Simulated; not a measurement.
In the unnamed program at the r²SCAN level (PAW), FeGe in the cubic phase (P2_13; Ge on 4a, Fe on 4a) relaxes to a = 4.720 Å. Its formation energy from the elements is 0.12 eV/atom, with no fitted shifts.

Electronic character: metallic (no gap). The magnetic state found is ferromagnetic. The net moment is 1.00 μB per atom.

Bader charges are Ge -0.22, Fe +0.22 e.

Measured, for comparison: a (Å) 4.699 [room temperature; 295 K; as given in H. Wilhelm, M. Schmidt, R. Cardoso-Gil et al., Science and Technology of Advanced Materials (2007), arXiv:cond-mat/0703031] against 4.720. The calculation is for a static lattice.

The cell was relaxed with r²SCAN under the symmetry of its start. The final state is ferromagnetic, chosen from 5 collinear starts compared on coarse meshes (ties went to the first, and starts can fall back to one state), not a proven ground state. Other orbital occupations within this spin state were not tried. For itinerant 3d metals, meta-GGAs of the SCAN family and hybrids are commonly reported to give too large moments. The references are the lowest solids computed at this level, not always the standard phases. Scalar-relativistic: spin–orbit coupling is off unless named, which matters more the heavier the elements.

Potentials: the later of the program's two PAW sets.
